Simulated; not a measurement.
# C3H2O3: a spread of methods and bases

Aim: run C3H2O3 under a spread of inputs, and see what each costs and gives.

Program: an electronic-structure code, Gaussian basis. Level of theory: the settings change from run to run. These are calculated values, not measurements.

## Step 1: The relaxed structure

The geometry comes from an earlier relaxation with PBE0-D4 in a triple-zeta def2 set; it is a stationary point, not always the lowest conformer.

SMILES `O=c1occo1`, 8 atoms, charge 0, spin multiplicity 1.

Atoms are counted from 1 here; the program's logs count them from 0.

Bond lengths: O1–C2 1.183 Å, C2–O3 1.360 Å, C2–O6 1.360 Å, O3–C4 1.372 Å, C4–C5 1.324 Å, C4–H7 1.075 Å, C5–O6 1.372 Å, C5–H8 1.075 Å. Angles: O1–C2–O3 126.1°, O1–C2–O6 126.1°, O3–C2–O6 107.9°, C2–O3–C4 107.4°, O3–C4–C5 108.6°, O3–C4–H7 117.9°, C5–C4–H7 133.5°, C4–C5–O6 108.6°, C4–C5–H8 133.5°, O6–C5–H8 117.9°, C2–O6–C5 107.4°.

Coordinates:

| atom | x (Å) | y (Å) | z (Å) |
| --- | --- | --- | --- |
| O1 | -0.9153 | -0.3636 | 2.2657 |
| C2 | -0.4734 | -0.1935 | 1.1819 |
| O3 | -0.9340 | -0.7557 | 0.0321 |
| C4 | -0.1458 | -0.2993 | -0.9933 |
| C5 | 0.7690 | 0.5159 | -0.4924 |
| O6 | 0.5858 | 0.5985 | 0.8643 |
| H7 | -0.3662 | -0.6434 | -1.9878 |
| H8 | 1.5721 | 1.0839 | -0.9264 |

## Step 2: r2SCAN50/def2-SVPD

Options: a point charge of 2.00 e beside it.

in.yaml

```yaml
crystal:
  periodic: [false, false, false]
  atoms:
    - {symbol: O, position_ang: [-0.915329, -0.363615, 2.265744]}
    - {symbol: C, position_ang: [-0.473445, -0.193478, 1.181864]}
    - {symbol: O, position_ang: [-0.933958, -0.755734, 0.032109]}
    - {symbol: C, position_ang: [-0.145786, -0.299289, -0.993326]}
    - {symbol: C, position_ang: [0.768996, 0.515899, -0.492392]}
    - {symbol: O, position_ang: [0.585820, 0.598544, 0.864323]}
    - {symbol: H, position_ang: [-0.366206, -0.643400, -1.987765]}
    - {symbol: H, position_ang: [1.572107, 1.083873, -0.926357]}
basis:
  gaussian: {orbitals: def2-SVPD, point_charges: [{charge: 2.00, position_ang: [5.002, 0.275, 0.906]}]}
hamiltonian: {xc: {name: r2SCAN50}}
output: {forces: true}
```

On the command line:

```sh
dft run in.yaml --threads 4 --pin off --events-out ev --progress --plain --max-ram 10444MiB
```

The log of the run, cut to the lines that bear on the results:

```text
Functional definition: r2SCAN50
  name "r2SCAN50"
  cite "Bursch, Neugebauer, Ehlert & Grimme, J. Chem. Phys. 156, 134105 (2022) doi:10.1063/5.0086040"
  cite "Furness, Kaplan, Ning, Perdew & Sun, J. Phys. Chem. Lett. 11, 8208 (2020) doi:10.1021/acs.jpclett.0c02405"
  cite "Furness, Kaplan, Ning, Perdew & Sun, J. Phys. Chem. Lett. 11, 9248 (2020) doi:10.1021/acs.jpclett.0c03077"
  parent r2scan
[...]
1430 factors; integrals over basis functions are off by at most 9.1e-4 eV
[...]
mean field -9269.83324414 eV, -340.6600884035 hartree, gradient 1.0e-5 eV, S^2 0.000000; 0 other end points of the search recorded, 0 dependent functions left out
[...]
reference -9269.83325313 eV, -340.6600887337 hartree; 22, 22 occupied and 123, 123 virtual orbitals, 1430 factors
Total energy: -9269.83325313 eV, -340.6600887337 hartree
Atom 0 at    -0.915329    -0.363615     2.265744 Å, force     0.961263     0.306766    -1.667105 eV/Å
Atom 1 at    -0.473445    -0.193478     1.181864 Å, force    -1.215040    -0.496962     1.132050 eV/Å
Atom 2 at    -0.933958    -0.755734     0.032109 Å, force     1.182293     0.965616    -0.025240 eV/Å
Atom 3 at    -0.145786    -0.299289    -0.993326 Å, force    -0.489243    -0.370264     0.607374 eV/Å
Atom 4 at     0.768996     0.515899    -0.492392 Å, force    -0.038285    -0.283584     0.263152 eV/Å
Atom 5 at     0.585820     0.598544     0.864323 Å, force    -0.009409    -0.308290    -0.140424 eV/Å
Atom 6 at    -0.366206    -0.643400    -1.987765 Å, force    -0.031338     0.018220    -0.085551 eV/Å
Atom 7 at     1.572107     1.083873    -0.926357 Å, force    -0.201365     0.196153    -0.211817 eV/Å
Dipole moment:    -0.065277     0.044738    -0.957655 e Å
```

It took 2.8 s on 4 threads of Arm Neoverse V2, shared host.

Largest force 1.949 eV/Å, dipole 4.62 D.

## Step 3: SVWN5/ANO-RCC-VTZP

Options: unrestricted orbitals, relativity set to none, high accuracy.

in.yaml, as its differences from that of step 2:

```diff
@@ -12,4 +12,6 @@
 basis:
-  gaussian: {orbitals: def2-SVPD, point_charges: [{charge: 2.00, position_ang: [5.002, 0.275, 0.906]}]}
-hamiltonian: {xc: {name: r2SCAN50}}
+  gaussian: {orbitals: ANO-RCC-VTZP}
+magnetization: {spin_polarized: true, initial_magnetization: 0}
+hamiltonian: {xc: {name: SVWN5}, pseudopotentials: {relativity: none}}
+accuracy: high
 output: {forces: true}
```

Same command.

The log of the run, cut to the lines that bear on the results:

```text
Functional definition: SVWN5
  name "SVWN5"
  cite "Dirac, Proc. Camb. Phil. Soc. 26, 376 (1930) doi:10.1017/S0305004100016108"
  cite "Slater, Phys. Rev. 81, 385 (1951) doi:10.1103/PhysRev.81.385"
  cite "Vosko, Wilk & Nusair, Can. J. Phys. 58, 1200 (1980) doi:10.1139/p80-159"
[...]
4030 factors; integrals over basis functions are off by at most 3.0e-9 eV
[...]
mean field -9216.36195424 eV, -338.6950547438 hartree, gradient 4.8e-8 eV, S^2 0.000000; 0 other end points of the search recorded, 0 dependent functions left out
[...]
reference -9216.36196014 eV, -338.6950549606 hartree; 22, 22 occupied and 186, 186 virtual orbitals, 4030 factors
WARN: the results are in doubt because the basis set is contracted for relativity, which is off
Total energy: -9216.36196014 eV, -338.6950549606 hartree
Atom 0 at    -0.915329    -0.363615     2.265744 Å, force    -0.142277    -0.053223     0.346023 eV/Å
Atom 1 at    -0.473445    -0.193478     1.181864 Å, force     0.029416     0.006780    -0.063817 eV/Å
Atom 2 at    -0.933958    -0.755734     0.032109 Å, force     0.157181     0.079192    -0.288764 eV/Å
Atom 3 at    -0.145786    -0.299289    -0.993326 Å, force    -0.224295    -0.118596     0.362500 eV/Å
Atom 4 at     0.768996     0.515899    -0.492392 Å, force    -0.098525    -0.006824     0.431181 eV/Å
Atom 5 at     0.585820     0.598544     0.864323 Å, force     0.090431     0.019911    -0.325264 eV/Å
Atom 6 at    -0.366206    -0.643400    -1.987765 Å, force    -0.068471    -0.108422    -0.319918 eV/Å
Atom 7 at     1.572107     1.083873    -0.926357 Å, force     0.256542     0.181183    -0.141940 eV/Å
Dipole moment:     0.356941     0.137320    -0.875330 e Å
In doubt: the basis set is contracted for relativity, which is off
```

Run time: 87 s. Hardware: 4 threads of Arm Neoverse V2, shared host; peak memory 1.4 GiB.

Largest force 0.442 eV/Å, dipole 4.59 D, ⟨S²⟩ 0.000. The log holds a warning on this run.

## Step 4: revPBE/def2-TZVP

Options: a grid of angular degree 23, D4 dispersion.

in.yaml, as its differences from that of step 3:

```diff
@@ -12,6 +12,3 @@
 basis:
-  gaussian: {orbitals: ANO-RCC-VTZP}
-magnetization: {spin_polarized: true, initial_magnetization: 0}
-hamiltonian: {xc: {name: SVWN5}, pseudopotentials: {relativity: none}}
-accuracy: high
-output: {forces: true}
+  gaussian: {orbitals: def2-TZVP, final_grid: {core_spheres: 8, valence_spheres: 7, degree: 23}}
+hamiltonian: {xc: {name: revPBE}, dispersion: d4}
```

The command is unchanged.

The log of the run:

```text
Functional definition: revPBE
  name "revPBE"
  cite "Zhang & Yang, Phys. Rev. Lett. 80, 890 (1998) doi:10.1103/PhysRevLett.80.890"
  cite "Perdew, Burke & Ernzerhof, Phys. Rev. Lett. 77, 3865 (1996) doi:10.1103/PhysRevLett.77.3865"
  parameter kappa = 1.245
  parameter beta = 0.06672455060314922
  exchange = pbe_x(kappa = kappa, mu = beta*pi^2/3)
  correlation = pbe_c(beta = beta)
1081 factors; their error is unknown
mean field evaluation 1: about -9276.8580 eV, gradient 6.8e1 eV
mean field evaluation 2: about -9261.0645 eV, gradient 1.1e2 eV
mean field evaluation 4: about -9284.9667 eV, gradient 9.2e0 eV
mean field evaluation 8: about -9285.1109 eV, gradient 8.2e-2 eV
mean field evaluation 16: about -9285.0938 eV, gradient 6.9e-5 eV
mean field -9285.09384102 eV, -341.2209049947 hartree, gradient 6.9e-5 eV, S^2 0.000000; 0 other end points of the search recorded, 0 dependent functions left out
reference -9285.09387967 eV, -341.2209064151 hartree; 22, 22 occupied and 176, 176 virtual orbitals, 1081 factors
Total energy: -9285.68844453 eV, -341.2427562709 hartree
```

Run time: 0.8 s. Hardware: 4 threads of Arm Neoverse V2, shared host.

## Step 5: wB97X/6-31G

This run has atoms shaken by 0.08 Å.

in.yaml

```yaml
crystal:
  periodic: [false, false, false]
  atoms:
    - {symbol: O, position_ang: [-0.811240, -0.379230, 2.312303]}
    - {symbol: C, position_ang: [-0.435504, -0.266360, 1.186703]}
    - {symbol: O, position_ang: [-0.831264, -0.781290, -0.055286]}
    - {symbol: C, position_ang: [-0.166370, -0.435862, -0.986565]}
    - {symbol: C, position_ang: [0.733805, 0.590826, -0.493292]}
    - {symbol: O, position_ang: [0.582680, 0.597815, 0.818078]}
    - {symbol: H, position_ang: [-0.366076, -0.642745, -1.901024]}
    - {symbol: H, position_ang: [1.675434, 1.279961, -0.893051]}
basis:
  gaussian: {orbitals: 6-31G}
hamiltonian: {xc: {name: wB97X}}
```

The command is unchanged.

The log of the run, cut to the lines that bear on the results:

```text
Functional definition: wB97X
  name "wB97X"
  cite "Chai & Head-Gordon, J. Chem. Phys. 128, 084106 (2008) doi:10.1063/1.2834918"
  cite "Becke, J. Chem. Phys. 107, 8554 (1997) doi:10.1063/1.475007"
[...]
  # The coefficients of nought are those of the uniform gas.
[...]
      + exact_x_lr(omega)
[...]
      + integral(e_c_pw_opposite_spin*poly(b97_u_opposite, 1, cos1, cos2, cos3, cos4))
670 factors; integrals over basis functions are off by at most 2.2e-4 eV
258 factors; integrals over basis functions are off by at most 4.9e-6 eV
[...]
mean field -9275.05544776 eV, -340.8520008469 hartree, gradient 5.4e-5 eV, S^2 0.000000; 0 other end points of the search recorded, 0 dependent functions left out
reference -9275.05543202 eV, -340.8520002685 hartree; 22, 22 occupied and 36, 36 virtual orbitals, 670 factors
Total energy: -9275.05543202 eV, -340.8520002685 hartree
```

It took 1.5 s on 4 threads of Arm Neoverse V2, shared host.

## Step 6: BLYP/cc-pVTZ-DK

Options: a point charge of 1.00 e beside it.

in.yaml

```yaml
crystal:
  periodic: [false, false, false]
  atoms:
    - {symbol: O, position_ang: [-0.915329, -0.363615, 2.265744]}
    - {symbol: C, position_ang: [-0.473445, -0.193478, 1.181864]}
    - {symbol: O, position_ang: [-0.933958, -0.755734, 0.032109]}
    - {symbol: C, position_ang: [-0.145786, -0.299289, -0.993326]}
    - {symbol: C, position_ang: [0.768996, 0.515899, -0.492392]}
    - {symbol: O, position_ang: [0.585820, 0.598544, 0.864323]}
    - {symbol: H, position_ang: [-0.366206, -0.643400, -1.987765]}
    - {symbol: H, position_ang: [1.572107, 1.083873, -0.926357]}
basis:
  gaussian: {orbitals: cc-pVTZ-DK, point_charges: [{charge: 1.00, position_ang: [6.153, -0.722, 0.799]}]}
hamiltonian: {xc: {name: BLYP}}
output: {forces: true}
```

Same command.

The log of the run, cut to the lines that bear on the results:

```text
Functional definition: BLYP
  name "BLYP"
  cite "Becke, Phys. Rev. A 38, 3098 (1988) doi:10.1103/PhysRevA.38.3098"
  cite "Lee, Yang & Parr, Phys. Rev. B 37, 785 (1988) doi:10.1103/PhysRevB.37.785"
[...]
1116 factors; their error is unknown
[...]
mean field -9291.09143265 eV, -341.4413124221 hartree, gradient 5.0e-5 eV, S^2 0.000000; 0 other end points of the search recorded, 0 dependent functions left out
[...]
reference -9291.09169553 eV, -341.4413220828 hartree; 22, 22 occupied and 186, 186 virtual orbitals, 1116 factors
Total energy: -9291.09169553 eV, -341.4413220828 hartree
Relativity: scalar
Atom 0 at    -0.915329    -0.363615     2.265744 Å, force    -0.461666    -0.209999     1.343358 eV/Å
Atom 1 at    -0.473445    -0.193478     1.181864 Å, force    -0.339366    -0.120239     0.330437 eV/Å
Atom 2 at    -0.933958    -0.755734     0.032109 Å, force    -0.824740    -0.747974    -0.549565 eV/Å
Atom 3 at    -0.145786    -0.299289    -0.993326 Å, force    -0.083845    -0.251877    -0.906924 eV/Å
Atom 4 at     0.768996     0.515899    -0.492392 Å, force     0.652112     0.349066    -0.621620 eV/Å
Atom 5 at     0.585820     0.598544     0.864323 Å, force     1.063523     0.888629     0.604860 eV/Å
Atom 6 at    -0.366206    -0.643400    -1.987765 Å, force    -0.055626    -0.033447    -0.144293 eV/Å
Atom 7 at     1.572107     1.083873    -0.926357 Å, force     0.045085     0.136155    -0.095568 eV/Å
Dipole moment:     0.210488     0.111035    -0.833041 e Å
```

Wall time 1.9 s (4 threads of Arm Neoverse V2, shared host).

Largest force 1.512 eV/Å, dipole 4.16 D.

## Step 7: B3LYP5/def2-SVP

in.yaml, as its differences from that of step 6:

```diff
@@ -12,4 +12,4 @@
 basis:
-  gaussian: {orbitals: cc-pVTZ-DK, point_charges: [{charge: 1.00, position_ang: [6.153, -0.722, 0.799]}]}
-hamiltonian: {xc: {name: BLYP}}
+  gaussian: {orbitals: def2-SVP}
+hamiltonian: {xc: {name: B3LYP5}}
 output: {forces: true}
```

The command is unchanged.

The log of the run, cut to the lines that bear on the results:

```text
Functional definition: B3LYP5
  name "B3LYP5"
  cite "Stephens, Devlin, Chabalowski & Frisch, J. Phys. Chem. 98, 11623 (1994) doi:10.1021/j100096a001"
  cite "Becke, Phys. Rev. A 38, 3098 (1988) doi:10.1103/PhysRevA.38.3098"
  cite "Lee, Yang & Parr, Phys. Rev. B 37, 785 (1988) doi:10.1103/PhysRevB.37.785"
  cite "Vosko, Wilk & Nusair, Can. J. Phys. 58, 1200 (1980) doi:10.1139/p80-159"
[...]
928 factors; integrals over basis functions are off by at most 1.3e-3 eV
[...]
mean field -9272.34383093 eV, -340.7523507663 hartree, gradient 4.7e-5 eV, S^2 0.000000; 0 other end points of the search recorded, 0 dependent functions left out
[...]
reference -9272.34401132 eV, -340.7523573954 hartree; 22, 22 occupied and 72, 72 virtual orbitals, 928 factors
Total energy: -9272.34401132 eV, -340.7523573954 hartree
Atom 0 at    -0.915329    -0.363615     2.265744 Å, force    -0.208964    -0.078782     0.509364 eV/Å
Atom 1 at    -0.473445    -0.193478     1.181864 Å, force    -0.075086    -0.033634     0.192864 eV/Å
Atom 2 at    -0.933958    -0.755734     0.032109 Å, force    -0.168282    -0.163141    -0.185210 eV/Å
Atom 3 at    -0.145786    -0.299289    -0.993326 Å, force    -0.375841    -0.334797    -0.200723 eV/Å
Atom 4 at     0.768996     0.515899    -0.492392 Å, force     0.373267     0.332452     0.209293 eV/Å
Atom 5 at     0.585820     0.598544     0.864323 Å, force     0.227917     0.190111     0.031793 eV/Å
Atom 6 at    -0.366206    -0.643400    -1.987765 Å, force    -0.080184    -0.128685    -0.384749 eV/Å
Atom 7 at     1.572107     1.083873    -0.926357 Å, force     0.307173     0.216476    -0.172632 eV/Å
Dipole moment:     0.352998     0.135832    -0.865706 e Å
```

It took 0.95 s on 4 threads of Arm Neoverse V2, shared host.

Largest force 0.556 eV/Å, dipole 4.54 D.

## Step 8: SVWN5/def2-mTZVP

in.yaml, as its differences from that of step 7:

```diff
@@ -12,4 +12,3 @@
 basis:
-  gaussian: {orbitals: def2-SVP}
-hamiltonian: {xc: {name: B3LYP5}}
-output: {forces: true}
+  gaussian: {orbitals: def2-mTZVP}
+hamiltonian: {xc: {name: SVWN5}}
```

Same command.

The log of the run:

```text
Functional definition: SVWN5
  name "SVWN5"
  cite "Dirac, Proc. Camb. Phil. Soc. 26, 376 (1930) doi:10.1017/S0305004100016108"
  cite "Slater, Phys. Rev. 81, 385 (1951) doi:10.1103/PhysRev.81.385"
  cite "Vosko, Wilk & Nusair, Can. J. Phys. 58, 1200 (1980) doi:10.1139/p80-159"
  exchange = slater_x
  correlation = vwn5_c
1096 factors; their error is unknown
mean field evaluation 1: about -9207.4608 eV, gradient 7.0e1 eV
mean field evaluation 2: about -9190.6220 eV, gradient 1.2e2 eV
mean field evaluation 4: about -9215.9302 eV, gradient 9.8e0 eV
mean field evaluation 8: about -9216.0917 eV, gradient 7.4e-2 eV
mean field evaluation 16: about -9216.0749 eV, gradient 3.6e-5 eV
mean field -9216.07491443 eV, -338.6845062255 hartree, gradient 3.6e-5 eV, S^2 0.000000; 0 other end points of the search recorded, 0 dependent functions left out
reference -9216.07494372 eV, -338.6845073018 hartree; 22, 22 occupied and 113, 113 virtual orbitals, 1096 factors
Total energy: -9216.07494372 eV, -338.6845073018 hartree
```

It took 0.55 s on 4 threads of Arm Neoverse V2, shared host.

## Step 9: revPBE/x2c-TZVPPall

Options: density fitting with cc-pVTZ-jkfit, relativity set to none.

in.yaml, as its differences from that of step 8:

```diff
@@ -12,3 +12,3 @@
 basis:
-  gaussian: {orbitals: def2-mTZVP}
-hamiltonian: {xc: {name: SVWN5}}
+  gaussian: {orbitals: x2c-TZVPPall, fitting: {mean_field: cc-pVTZ-jkfit}}
+hamiltonian: {xc: {name: revPBE}, pseudopotentials: {relativity: none}}
```

Same command.

The log of the run, cut to the lines that bear on the results:

```text
Functional definition: revPBE
  name "revPBE"
  cite "Zhang & Yang, Phys. Rev. Lett. 80, 890 (1998) doi:10.1103/PhysRevLett.80.890"
  cite "Perdew, Burke & Ernzerhof, Phys. Rev. Lett. 77, 3865 (1996) doi:10.1103/PhysRevLett.77.3865"
[...]
534 factors; integrals over basis functions are off by at most 7.0e-1 eV
[...]
mean field -9284.87592441 eV, -341.2128967071 hartree, gradient 8.1e-5 eV, S^2 0.000000; 0 other end points of the search recorded, 0 dependent functions left out
reference -9284.87596363 eV, -341.2128981486 hartree; 22, 22 occupied and 192, 192 virtual orbitals, 534 factors
WARN: the results are in doubt because the basis set is contracted for relativity, which is off
Total energy: -9284.87596363 eV, -341.2128981486 hartree
In doubt: the basis set is contracted for relativity, which is off
```

Run time: 1.3 s. Hardware: 4 threads of Arm Neoverse V2, shared host.

## Step 10: MP2/def2-mTZVP

Options: multiplicity 3.

in.yaml, as its differences from that of step 9:

```diff
@@ -12,3 +12,6 @@
 basis:
-  gaussian: {orbitals: x2c-TZVPPall, fitting: {mean_field: cc-pVTZ-jkfit}}
-hamiltonian: {xc: {name: revPBE}, pseudopotentials: {relativity: none}}
+  gaussian: {orbitals: def2-mTZVP}
+magnetization: {spin_polarized: true, initial_magnetization: 2}
+hamiltonian: {xc: {name: HF}}
+correlation: {method: mp2}
+output: {forces: true}
```

The command is unchanged.

The log of the run, cut to the lines that bear on the results:

```text
Functional definition: HF
  name "HF"
  cite "Fock, Z. Phys. 61, 126 (1930) doi:10.1007/BF01340294"
  parent pbe
[...]
1227 factors; integrals over basis functions are off by at most 1.0e-3 eV
[...]
mean field -9233.48118746 eV, -339.3241749607 hartree, gradient 2.4e-6 eV, S^2 2.025979; 1 other end points of the search recorded, 0 dependent functions left out
6 core orbitals not correlated: weight in the atoms' cores, before any rotation towards them, 1.000 or more for the frozen orbitals, at most 0.000 for the correlated occupied ones
reference -9233.48118746 eV, -339.3241749607 hartree; 17, 15 occupied and 112, 114 virtual orbitals, 1227 factors
second order -25.08202192 eV of doubles, -0.00000000 eV of singles
[...]
Total energy: -9258.56320938 eV, -340.2459222650 hartree
Atom 0 at    -0.915329    -0.363615     2.265744 Å, force    -0.368177    -0.140053     0.899863 eV/Å
Atom 1 at    -0.473445    -0.193478     1.181864 Å, force     0.134901     0.047625    -0.322840 eV/Å
Atom 2 at    -0.933958    -0.755734     0.032109 Å, force    -0.885328    -0.713366    -0.046670 eV/Å
Atom 3 at    -0.145786    -0.299289    -0.993326 Å, force    -6.587482    -6.046325    -4.653827 eV/Å
Atom 4 at     0.768996     0.515899    -0.492392 Å, force     7.284613     6.315809     2.942295 eV/Å
Atom 5 at     0.585820     0.598544     0.864323 Å, force     0.591737     0.602690     0.762233 eV/Å
Atom 6 at    -0.366206    -0.643400    -1.987765 Å, force    -0.016989     0.027549     0.246785 eV/Å
Atom 7 at     1.572107     1.083873    -0.926357 Å, force    -0.153275    -0.093930     0.172161 eV/Å
Dipole moment:     0.295347     0.113612    -0.724286 e Å
```

Run time: 6 s. Hardware: 4 threads of Arm Neoverse V2, shared host; peak memory 0.72 GiB.

Largest force 10.080 eV/Å, dipole 3.80 D, ⟨S²⟩ 2.026.

## Step 11: The runs in one table

| level | charge | multiplicity | geometry | functions | energy (eV) | time |
| --- | --- | --- | --- | --- | --- | --- |
| r2SCAN50/def2-SVPD | 0 | 1 | relaxed, point charge | 145 | -9269.833 | 2.8 s |
| SVWN5/ANO-RCC-VTZP | 0 | 1 | relaxed | 208 | -9216.362 | 87 s |
| revPBE/def2-TZVP | 0 | 1 | relaxed | 198 | -9285.688 | 0.8 s |
| wB97X/6-31G | 0 | 1 | shaken | 58 | -9275.055 | 1.5 s |
| BLYP/cc-pVTZ-DK | 0 | 1 | relaxed, point charge | 208 | -9291.092 | 1.9 s |
| B3LYP5/def2-SVP | 0 | 1 | relaxed | 94 | -9272.344 | 0.95 s |
| SVWN5/def2-mTZVP | 0 | 1 | relaxed | 135 | -9216.075 | 0.55 s |
| revPBE/x2c-TZVPPall | 0 | 1 | relaxed | 214 | -9284.876 | 1.3 s |
| MP2/def2-mTZVP | 0 | 3 | relaxed | 135 | -9258.563 | 6 s |

## Step 12: Results

| quantity | value |
| --- | --- |
| runs | 9 |
| quickest | SVWN5/def2-mTZVP, 0.55 s |
| slowest | SVWN5/ANO-RCC-VTZP, 87 s |
| spread of total energies, same state and geometry | 69.6 eV |

In words: SVWN5/ANO-RCC-VTZP took 158 times as long as SVWN5/def2-mTZVP. The jobs differ in tasks and options as well as level. The totals spread over 70 eV; they can't be compared across methods or bases. At the PBE0-D4/def2-TZVP geometry and in the same state, runs without warnings or point charges leave forces up to 0.56 eV/Å (B3LYP5/def2-SVP).
